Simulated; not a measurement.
# AlBH₄ (singlet): PBE, r2SCAN, PBE0, B3LYP, wB97X-V over a scan of the distance B1–Al2, cc-pVDZ, part 2 of 3

Gaussian basis; cc-pVDZ, all electrons in the functionals. The steps go on from the part before.

## 16. PBE0, 2.372 Å

in.yaml reads:

```yaml
crystal:
  periodic: [false, false, false]
  atoms:
    - {symbol: B, position_ang: [0.000000, 0.000000, 1.653803]}
    - {symbol: Al, position_ang: [0.000000, 0.000000, -0.718197]}
    - {symbol: H, position_ang: [0.000000, 1.012208, 2.296617]}
    - {symbol: H, position_ang: [0.000000, -1.012208, 2.296617]}
    - {symbol: H, position_ang: [0.000000, 1.356810, -1.553115]}
    - {symbol: H, position_ang: [0.000000, -1.356810, -1.553115]}
basis:
  gaussian: {orbitals: cc-pVDZ}
hamiltonian: {xc: {name: PBE0}}
output: {forces: true, orbitals: {seedname: orbitals}}
```

Started as:

```bash
> dft run in.yaml --threads 1 --pin off --events-out ev --progress --plain --max-ram 4096MiB --backend cpu
```

What it wrote (excerpt; [...] marks lines left out):

```text
Functional definition: PBE0
  name "PBE0"
  cite "Adamo & Barone, J. Chem. Phys. 110, 6158 (1999) doi:10.1063/1.478522"
  cite "Perdew, Burke & Ernzerhof, Phys. Rev. Lett. 77, 3865 (1996) doi:10.1103/PhysRevLett.77.3865"
  parent pbe
[...]
485 factors; integrals over basis functions are off by at most 1.0e-3 eV
[...]
Atom 2 at     0.000000     1.012208     2.296617 Å, force    -0.000000     0.313444     0.051742 eV/Å
Atom 3 at     0.000000    -1.012208     2.296617 Å, force     0.000000    -0.313444     0.051742 eV/Å
Atom 4 at     0.000000     1.356810    -1.553115 Å, force    -0.000000     0.107982    -0.020441 eV/Å
Atom 5 at     0.000000    -1.356810    -1.553115 Å, force    -0.000000    -0.107982    -0.020441 eV/Å
Dipole moment:     0.000000    -0.000000     0.083457 e Å
```

Run time: 0.76 s. Hardware: 1 thread of AMD EPYC 7R13, shared host.

From 2.162 Å: +15.3 kJ/mol.

## 17. PBE0, 3.022 Å

in.yaml reads:

```yaml
crystal:
  periodic: [false, false, false]
  atoms:
    - {symbol: B, position_ang: [0.000000, 0.000000, 2.104457]}
    - {symbol: Al, position_ang: [0.000000, 0.000000, -0.917543]}
    - {symbol: H, position_ang: [0.000000, 1.012208, 2.747271]}
    - {symbol: H, position_ang: [0.000000, -1.012208, 2.747271]}
    - {symbol: H, position_ang: [0.000000, 1.356810, -1.752460]}
    - {symbol: H, position_ang: [0.000000, -1.356810, -1.752460]}
basis:
  gaussian: {orbitals: cc-pVDZ}
magnetization: {spin_polarized: true, initial_magnetization: 0}
hamiltonian: {xc: {name: PBE0}}
output: {forces: true, orbitals: {seedname: orbitals}}
```

The command is unchanged.

What it wrote (excerpt; [...] marks lines left out):

```text
Functional definition: PBE0
  name "PBE0"
  cite "Adamo & Barone, J. Chem. Phys. 110, 6158 (1999) doi:10.1063/1.478522"
  cite "Perdew, Burke & Ernzerhof, Phys. Rev. Lett. 77, 3865 (1996) doi:10.1103/PhysRevLett.77.3865"
  parent pbe
[...]
485 factors; integrals over basis functions are off by at most 1.1e-3 eV
[...]
Atom 2 at     0.000000     1.012208     2.747271 Å, force     0.000000     0.437183    -0.183013 eV/Å
Atom 3 at     0.000000    -1.012208     2.747271 Å, force     0.000000    -0.437183    -0.183013 eV/Å
Atom 4 at     0.000000     1.356810    -1.752460 Å, force     0.000000     0.129717     0.067318 eV/Å
Atom 5 at     0.000000    -1.356810    -1.752460 Å, force     0.000000    -0.129717     0.067318 eV/Å
Dipole moment:     0.000000     0.000000    -0.005296 e Å
```

It took 1.4 s on 1 thread of AMD EPYC 7R13, shared host.

From the report: ⟨S²⟩ of the determinant 0.000 (pure singlet: 0.00).

From 2.162 Å: +145.7 kJ/mol.

## 18. PBE0, 4.057 Å

in.yaml reads:

```yaml
crystal:
  periodic: [false, false, false]
  atoms:
    - {symbol: B, position_ang: [0.000000, 0.000000, 2.822039]}
    - {symbol: Al, position_ang: [0.000000, 0.000000, -1.234961]}
    - {symbol: H, position_ang: [0.000000, 1.012208, 3.464853]}
    - {symbol: H, position_ang: [0.000000, -1.012208, 3.464853]}
    - {symbol: H, position_ang: [0.000000, 1.356810, -2.069879]}
    - {symbol: H, position_ang: [0.000000, -1.356810, -2.069879]}
basis:
  gaussian: {orbitals: cc-pVDZ}
magnetization: {spin_polarized: true, initial_magnetization: 0}
hamiltonian: {xc: {name: PBE0}}
output: {orbitals: {seedname: orbitals}}
```

Same command.

What it wrote (excerpt; [...] marks lines left out):

```text
Functional definition: PBE0
  name "PBE0"
  cite "Adamo & Barone, J. Chem. Phys. 110, 6158 (1999) doi:10.1063/1.478522"
  cite "Perdew, Burke & Ernzerhof, Phys. Rev. Lett. 77, 3865 (1996) doi:10.1103/PhysRevLett.77.3865"
  parent pbe
[...]
485 factors; integrals over basis functions are off by at most 1.1e-3 eV
[...]
mean field -7328.78449933 eV, -269.3278627220 hartree, gradient 8.1e-6 eV, S^2 0.774065; 4 other end points of the search recorded, 0 dependent functions left out
reference -7328.78453404 eV, -269.3278639975 hartree; 11, 11 occupied and 41, 41 virtual orbitals, 485 factors
Total energy: -7328.78453404 eV, -269.3278639975 hartree
```

Run time: 3.2 s. Hardware: 1 thread of AMD EPYC 7R13, shared host.

From the report: ⟨S²⟩ of the determinant 0.774 (pure singlet: 0.00). The determinant is far from a pure spin state, so its energy mixes those of several spin states (harmless only where they are near-degenerate, as at dissociation).

From 2.162 Å: +287.5 kJ/mol.

## 19. PBE0, 5.982 Å

in.yaml reads:

```yaml
crystal:
  periodic: [false, false, false]
  atoms:
    - {symbol: B, position_ang: [0.000000, 0.000000, 4.156670]}
    - {symbol: Al, position_ang: [0.000000, 0.000000, -1.825330]}
    - {symbol: H, position_ang: [0.000000, 1.012208, 4.799484]}
    - {symbol: H, position_ang: [0.000000, -1.012208, 4.799484]}
    - {symbol: H, position_ang: [0.000000, 1.356810, -2.660247]}
    - {symbol: H, position_ang: [0.000000, -1.356810, -2.660247]}
basis:
  gaussian: {orbitals: cc-pVDZ}
magnetization: {spin_polarized: true, initial_magnetization: 0}
hamiltonian: {xc: {name: PBE0}}
output: {orbitals: {seedname: orbitals}}
```

Launched as before.

What it wrote (excerpt; [...] marks lines left out):

```text
Functional definition: PBE0
  name "PBE0"
  cite "Adamo & Barone, J. Chem. Phys. 110, 6158 (1999) doi:10.1063/1.478522"
  cite "Perdew, Burke & Ernzerhof, Phys. Rev. Lett. 77, 3865 (1996) doi:10.1103/PhysRevLett.77.3865"
  parent pbe
[...]
485 factors; integrals over basis functions are off by at most 1.1e-3 eV
[...]
mean field -7328.57333993 eV, -269.3201027570 hartree, gradient 2.5e-5 eV, S^2 1.000058; 3 other end points of the search recorded, 0 dependent functions left out
reference -7328.57337917 eV, -269.3201041991 hartree; 11, 11 occupied and 41, 41 virtual orbitals, 485 factors
Total energy: -7328.57337917 eV, -269.3201041991 hartree
```

Run time: 2.8 s. Hardware: 1 thread of AMD EPYC 7R13, shared host.

From the report: ⟨S²⟩ of the determinant 1.000 (pure singlet: 0.00). The determinant is far from a pure spin state, so its energy mixes those of several spin states (harmless only where they are near-degenerate, as at dissociation).

From 2.162 Å: +307.9 kJ/mol.

## 20. B3LYP, 1.941 Å

in.yaml reads:

```yaml
crystal:
  periodic: [false, false, false]
  atoms:
    - {symbol: B, position_ang: [0.000000, 0.000000, 1.354984]}
    - {symbol: Al, position_ang: [0.000000, 0.000000, -0.586016]}
    - {symbol: H, position_ang: [0.000000, 1.012208, 1.997798]}
    - {symbol: H, position_ang: [0.000000, -1.012208, 1.997798]}
    - {symbol: H, position_ang: [0.000000, 1.356810, -1.420934]}
    - {symbol: H, position_ang: [0.000000, -1.356810, -1.420934]}
basis:
  gaussian: {orbitals: cc-pVDZ}
hamiltonian: {xc: {name: B3LYP}}
```

The command is unchanged.

What it wrote (excerpt; [...] marks lines left out):

```text
Functional definition: B3LYP
  name "B3LYP"
  cite "Stephens, Devlin, Chabalowski & Frisch, J. Phys. Chem. 98, 11623 (1994) doi:10.1021/j100096a001"
  cite "Becke, Phys. Rev. A 38, 3098 (1988) doi:10.1103/PhysRevA.38.3098"
  cite "Lee, Yang & Parr, Phys. Rev. B 37, 785 (1988) doi:10.1103/PhysRevB.37.785"
  cite "Vosko, Wilk & Nusair, Can. J. Phys. 58, 1200 (1980) doi:10.1139/p80-159"
[...]
483 factors; integrals over basis functions are off by at most 9.3e-4 eV
[...]
mean field -7336.62923192 eV, -269.6161513272 hartree, gradient 2.2e-5 eV, S^2 0.000000; 0 other end points of the search recorded, 0 dependent functions left out
reference -7336.62947717 eV, -269.6161603398 hartree; 11, 11 occupied and 41, 41 virtual orbitals, 483 factors
Total energy: -7336.62947717 eV, -269.6161603398 hartree
```

Run time: 0.64 s. Hardware: 1 thread of AMD EPYC 7R13, shared host.

## 21. B3LYP, 2.162 Å

in.yaml reads:

```yaml
crystal:
  periodic: [false, false, false]
  atoms:
    - {symbol: B, position_ang: [0.000000, 0.000000, 1.508237]}
    - {symbol: Al, position_ang: [0.000000, 0.000000, -0.653807]}
    - {symbol: H, position_ang: [0.000000, 1.012208, 2.151051]}
    - {symbol: H, position_ang: [0.000000, -1.012208, 2.151051]}
    - {symbol: H, position_ang: [0.000000, 1.356810, -1.488725]}
    - {symbol: H, position_ang: [0.000000, -1.356810, -1.488725]}
basis:
  gaussian: {orbitals: cc-pVDZ}
hamiltonian: {xc: {name: B3LYP}}
```

Launched as before.

What it wrote (excerpt; [...] marks lines left out):

```text
Functional definition: B3LYP
  name "B3LYP"
  cite "Stephens, Devlin, Chabalowski & Frisch, J. Phys. Chem. 98, 11623 (1994) doi:10.1021/j100096a001"
  cite "Becke, Phys. Rev. A 38, 3098 (1988) doi:10.1103/PhysRevA.38.3098"
  cite "Lee, Yang & Parr, Phys. Rev. B 37, 785 (1988) doi:10.1103/PhysRevB.37.785"
  cite "Vosko, Wilk & Nusair, Can. J. Phys. 58, 1200 (1980) doi:10.1139/p80-159"
[...]
485 factors; integrals over basis functions are off by at most 9.7e-4 eV
[...]
mean field -7336.96585581 eV, -269.6285220269 hartree, gradient 2.6e-5 eV, S^2 0.000000; 0 other end points of the search recorded, 0 dependent functions left out
reference -7336.96610469 eV, -269.6285311731 hartree; 11, 11 occupied and 41, 41 virtual orbitals, 485 factors
Total energy: -7336.96610469 eV, -269.6285311731 hartree
```

Wall time 0.67 s (1 thread of AMD EPYC 7R13, shared host).

## 22. B3LYP, 2.372 Å

in.yaml reads:

```yaml
crystal:
  periodic: [false, false, false]
  atoms:
    - {symbol: B, position_ang: [0.000000, 0.000000, 1.653803]}
    - {symbol: Al, position_ang: [0.000000, 0.000000, -0.718197]}
    - {symbol: H, position_ang: [0.000000, 1.012208, 2.296617]}
    - {symbol: H, position_ang: [0.000000, -1.012208, 2.296617]}
    - {symbol: H, position_ang: [0.000000, 1.356810, -1.553115]}
    - {symbol: H, position_ang: [0.000000, -1.356810, -1.553115]}
basis:
  gaussian: {orbitals: cc-pVDZ}
hamiltonian: {xc: {name: B3LYP}}
```

Same command.

What it wrote (excerpt; [...] marks lines left out):

```text
Functional definition: B3LYP
  name "B3LYP"
  cite "Stephens, Devlin, Chabalowski & Frisch, J. Phys. Chem. 98, 11623 (1994) doi:10.1021/j100096a001"
  cite "Becke, Phys. Rev. A 38, 3098 (1988) doi:10.1103/PhysRevA.38.3098"
  cite "Lee, Yang & Parr, Phys. Rev. B 37, 785 (1988) doi:10.1103/PhysRevB.37.785"
  cite "Vosko, Wilk & Nusair, Can. J. Phys. 58, 1200 (1980) doi:10.1139/p80-159"
[...]
485 factors; integrals over basis functions are off by at most 1.0e-3 eV
[...]
mean field -7336.81361935 eV, -269.6229274403 hartree, gradient 3.9e-5 eV, S^2 0.000000; 0 other end points of the search recorded, 0 dependent functions left out
reference -7336.81387206 eV, -269.6229367271 hartree; 11, 11 occupied and 41, 41 virtual orbitals, 485 factors
Total energy: -7336.81387206 eV, -269.6229367271 hartree
```

Wall time 0.64 s (1 thread of AMD EPYC 7R13, shared host).

From 2.162 Å: +14.7 kJ/mol.

## 23. B3LYP, 3.022 Å

in.yaml reads:

```yaml
crystal:
  periodic: [false, false, false]
  atoms:
    - {symbol: B, position_ang: [0.000000, 0.000000, 2.104457]}
    - {symbol: Al, position_ang: [0.000000, 0.000000, -0.917543]}
    - {symbol: H, position_ang: [0.000000, 1.012208, 2.747271]}
    - {symbol: H, position_ang: [0.000000, -1.012208, 2.747271]}
    - {symbol: H, position_ang: [0.000000, 1.356810, -1.752460]}
    - {symbol: H, position_ang: [0.000000, -1.356810, -1.752460]}
basis:
  gaussian: {orbitals: cc-pVDZ}
magnetization: {spin_polarized: true, initial_magnetization: 0}
hamiltonian: {xc: {name: B3LYP}}
```

The command is unchanged.

What it wrote (excerpt; [...] marks lines left out):

```text
Functional definition: B3LYP
  name "B3LYP"
  cite "Stephens, Devlin, Chabalowski & Frisch, J. Phys. Chem. 98, 11623 (1994) doi:10.1021/j100096a001"
  cite "Becke, Phys. Rev. A 38, 3098 (1988) doi:10.1103/PhysRevA.38.3098"
  cite "Lee, Yang & Parr, Phys. Rev. B 37, 785 (1988) doi:10.1103/PhysRevB.37.785"
  cite "Vosko, Wilk & Nusair, Can. J. Phys. 58, 1200 (1980) doi:10.1139/p80-159"
[...]
485 factors; integrals over basis functions are off by at most 1.1e-3 eV
[...]
mean field -7335.51555383 eV, -269.5752244123 hartree, gradient 2.7e-5 eV, S^2 0.000000; 2 other end points of the search recorded, 0 dependent functions left out
reference -7335.51581508 eV, -269.5752340129 hartree; 11, 11 occupied and 41, 41 virtual orbitals, 485 factors
Total energy: -7335.51581508 eV, -269.5752340129 hartree
```

Wall time 1.3 s (1 thread of AMD EPYC 7R13, shared host).

From the report: ⟨S²⟩ of the determinant 0.000 (pure singlet: 0.00).

From 2.162 Å: +139.9 kJ/mol.

## 24. B3LYP, 4.057 Å

in.yaml reads:

```yaml
crystal:
  periodic: [false, false, false]
  atoms:
    - {symbol: B, position_ang: [0.000000, 0.000000, 2.822039]}
    - {symbol: Al, position_ang: [0.000000, 0.000000, -1.234961]}
    - {symbol: H, position_ang: [0.000000, 1.012208, 3.464853]}
    - {symbol: H, position_ang: [0.000000, -1.012208, 3.464853]}
    - {symbol: H, position_ang: [0.000000, 1.356810, -2.069879]}
    - {symbol: H, position_ang: [0.000000, -1.356810, -2.069879]}
basis:
  gaussian: {orbitals: cc-pVDZ}
magnetization: {spin_polarized: true, initial_magnetization: 0}
hamiltonian: {xc: {name: B3LYP}}
```

The command is unchanged.

What it wrote (excerpt; [...] marks lines left out):

```text
Functional definition: B3LYP
  name "B3LYP"
  cite "Stephens, Devlin, Chabalowski & Frisch, J. Phys. Chem. 98, 11623 (1994) doi:10.1021/j100096a001"
  cite "Becke, Phys. Rev. A 38, 3098 (1988) doi:10.1103/PhysRevA.38.3098"
  cite "Lee, Yang & Parr, Phys. Rev. B 37, 785 (1988) doi:10.1103/PhysRevB.37.785"
  cite "Vosko, Wilk & Nusair, Can. J. Phys. 58, 1200 (1980) doi:10.1139/p80-159"
[...]
485 factors; integrals over basis functions are off by at most 1.1e-3 eV
[...]
mean field -7334.04874783 eV, -269.5213202861 hartree, gradient 1.5e-5 eV, S^2 0.717902; 4 other end points of the search recorded, 0 dependent functions left out
reference -7334.04902424 eV, -269.5213304437 hartree; 11, 11 occupied and 41, 41 virtual orbitals, 485 factors
Total energy: -7334.04902424 eV, -269.5213304437 hartree
```

Wall time 2.9 s (1 thread of AMD EPYC 7R13, shared host).

From the report: ⟨S²⟩ of the determinant 0.718 (pure singlet: 0.00). The determinant is far from a pure spin state, so its energy mixes those of several spin states (harmless only where they are near-degenerate, as at dissociation).

From 2.162 Å: +281.5 kJ/mol.

## 25. B3LYP, 5.982 Å

in.yaml reads:

```yaml
crystal:
  periodic: [false, false, false]
  atoms:
    - {symbol: B, position_ang: [0.000000, 0.000000, 4.156670]}
    - {symbol: Al, position_ang: [0.000000, 0.000000, -1.825330]}
    - {symbol: H, position_ang: [0.000000, 1.012208, 4.799484]}
    - {symbol: H, position_ang: [0.000000, -1.012208, 4.799484]}
    - {symbol: H, position_ang: [0.000000, 1.356810, -2.660247]}
    - {symbol: H, position_ang: [0.000000, -1.356810, -2.660247]}
basis:
  gaussian: {orbitals: cc-pVDZ}
magnetization: {spin_polarized: true, initial_magnetization: 0}
hamiltonian: {xc: {name: B3LYP}}
```

The command is unchanged.

What it wrote (excerpt; [...] marks lines left out):

```text
Functional definition: B3LYP
  name "B3LYP"
  cite "Stephens, Devlin, Chabalowski & Frisch, J. Phys. Chem. 98, 11623 (1994) doi:10.1021/j100096a001"
  cite "Becke, Phys. Rev. A 38, 3098 (1988) doi:10.1103/PhysRevA.38.3098"
  cite "Lee, Yang & Parr, Phys. Rev. B 37, 785 (1988) doi:10.1103/PhysRevB.37.785"
  cite "Vosko, Wilk & Nusair, Can. J. Phys. 58, 1200 (1980) doi:10.1139/p80-159"
[...]
485 factors; integrals over basis functions are off by at most 1.1e-3 eV
[...]
mean field -7333.81163785 eV, -269.5126066551 hartree, gradient 7.3e-5 eV, S^2 0.998803; 3 other end points of the search recorded, 0 dependent functions left out
reference -7333.81195153 eV, -269.5126181824 hartree; 11, 11 occupied and 41, 41 virtual orbitals, 485 factors
Total energy: -7333.81195153 eV, -269.5126181824 hartree
```

It took 2.2 s on 1 thread of AMD EPYC 7R13, shared host.

From the report: ⟨S²⟩ of the determinant 0.999 (pure singlet: 0.00). The determinant is far from a pure spin state, so its energy mixes those of several spin states (harmless only where they are near-degenerate, as at dissociation).

From 2.162 Å: +304.3 kJ/mol.

## 26. wB97X-V, 1.941 Å

in.yaml reads:

```yaml
crystal:
  periodic: [false, false, false]
  atoms:
    - {symbol: B, position_ang: [0.000000, 0.000000, 1.354984]}
    - {symbol: Al, position_ang: [0.000000, 0.000000, -0.586016]}
    - {symbol: H, position_ang: [0.000000, 1.012208, 1.997798]}
    - {symbol: H, position_ang: [0.000000, -1.012208, 1.997798]}
    - {symbol: H, position_ang: [0.000000, 1.356810, -1.420934]}
    - {symbol: H, position_ang: [0.000000, -1.356810, -1.420934]}
basis:
  gaussian: {orbitals: cc-pVDZ}
hamiltonian: {xc: {name: wB97X-V}}
```

The command is unchanged.

What it wrote (excerpt; [...] marks lines left out):

```text
Functional definition: wB97X-V
  name "wB97X-V"
  cite "Mardirossian & Head-Gordon, Phys. Chem. Chem. Phys. 16, 9904 (2014) doi:10.1039/C3CP54374A"
  cite "Becke, J. Chem. Phys. 107, 8554 (1997) doi:10.1063/1.475007"
  cite "Vydrov & Van Voorhis, J. Chem. Phys. 133, 244103 (2010) doi:10.1063/1.3521275"
[...]
      + integral(e_c_pw_opposite_spin*poly(b97_u_opposite, cos0, cos1)) + vv10(b, c)
483 factors; integrals over basis functions are off by at most 9.3e-4 eV
191 factors; integrals over basis functions are off by at most 1.2e-5 eV
[...]
mean field -7334.54861591 eV, -269.5396900992 hartree, gradient 7.6e-6 eV, S^2 0.000000; 0 other end points of the search recorded, 0 dependent functions left out
reference -7334.54861394 eV, -269.5396900265 hartree; 11, 11 occupied and 41, 41 virtual orbitals, 483 factors
Total energy: -7334.54861394 eV, -269.5396900265 hartree
```

Wall time 2 s (1 thread of AMD EPYC 7R13, shared host).

## 27. wB97X-V, 2.162 Å

in.yaml reads:

```yaml
crystal:
  periodic: [false, false, false]
  atoms:
    - {symbol: B, position_ang: [0.000000, 0.000000, 1.508237]}
    - {symbol: Al, position_ang: [0.000000, 0.000000, -0.653807]}
    - {symbol: H, position_ang: [0.000000, 1.012208, 2.151051]}
    - {symbol: H, position_ang: [0.000000, -1.012208, 2.151051]}
    - {symbol: H, position_ang: [0.000000, 1.356810, -1.488725]}
    - {symbol: H, position_ang: [0.000000, -1.356810, -1.488725]}
basis:
  gaussian: {orbitals: cc-pVDZ}
hamiltonian: {xc: {name: wB97X-V}}
```

Launched as before.

What it wrote (excerpt; [...] marks lines left out):

```text
Functional definition: wB97X-V
  name "wB97X-V"
  cite "Mardirossian & Head-Gordon, Phys. Chem. Chem. Phys. 16, 9904 (2014) doi:10.1039/C3CP54374A"
  cite "Becke, J. Chem. Phys. 107, 8554 (1997) doi:10.1063/1.475007"
  cite "Vydrov & Van Voorhis, J. Chem. Phys. 133, 244103 (2010) doi:10.1063/1.3521275"
[...]
      + integral(e_c_pw_opposite_spin*poly(b97_u_opposite, cos0, cos1)) + vv10(b, c)
485 factors; integrals over basis functions are off by at most 9.7e-4 eV
191 factors; integrals over basis functions are off by at most 1.3e-5 eV
[...]
mean field -7334.89480855 eV, -269.5524124438 hartree, gradient 9.4e-6 eV, S^2 0.000000; 0 other end points of the search recorded, 0 dependent functions left out
reference -7334.89480655 eV, -269.5524123705 hartree; 11, 11 occupied and 41, 41 virtual orbitals, 485 factors
Total energy: -7334.89480655 eV, -269.5524123705 hartree
```

Run time: 2.1 s. Hardware: 1 thread of AMD EPYC 7R13, shared host.

## 28. wB97X-V, 2.372 Å

in.yaml reads:

```yaml
crystal:
  periodic: [false, false, false]
  atoms:
    - {symbol: B, position_ang: [0.000000, 0.000000, 1.653803]}
    - {symbol: Al, position_ang: [0.000000, 0.000000, -0.718197]}
    - {symbol: H, position_ang: [0.000000, 1.012208, 2.296617]}
    - {symbol: H, position_ang: [0.000000, -1.012208, 2.296617]}
    - {symbol: H, position_ang: [0.000000, 1.356810, -1.553115]}
    - {symbol: H, position_ang: [0.000000, -1.356810, -1.553115]}
basis:
  gaussian: {orbitals: cc-pVDZ}
hamiltonian: {xc: {name: wB97X-V}}
```

Launched as before.

What it wrote (excerpt; [...] marks lines left out):

```text
Functional definition: wB97X-V
  name "wB97X-V"
  cite "Mardirossian & Head-Gordon, Phys. Chem. Chem. Phys. 16, 9904 (2014) doi:10.1039/C3CP54374A"
  cite "Becke, J. Chem. Phys. 107, 8554 (1997) doi:10.1063/1.475007"
  cite "Vydrov & Van Voorhis, J. Chem. Phys. 133, 244103 (2010) doi:10.1063/1.3521275"
[...]
      + integral(e_c_pw_opposite_spin*poly(b97_u_opposite, cos0, cos1)) + vv10(b, c)
485 factors; integrals over basis functions are off by at most 1.0e-3 eV
192 factors; integrals over basis functions are off by at most 1.2e-5 eV
[...]
mean field -7334.72645354 eV, -269.5462255113 hartree, gradient 1.1e-5 eV, S^2 0.000000; 0 other end points of the search recorded, 0 dependent functions left out
reference -7334.72645152 eV, -269.5462254373 hartree; 11, 11 occupied and 41, 41 virtual orbitals, 485 factors
Total energy: -7334.72645152 eV, -269.5462254373 hartree
```

Run time: 2 s. Hardware: 1 thread of AMD EPYC 7R13, shared host.

From 2.162 Å: +16.2 kJ/mol.

(Continued in part 3 of 3.)
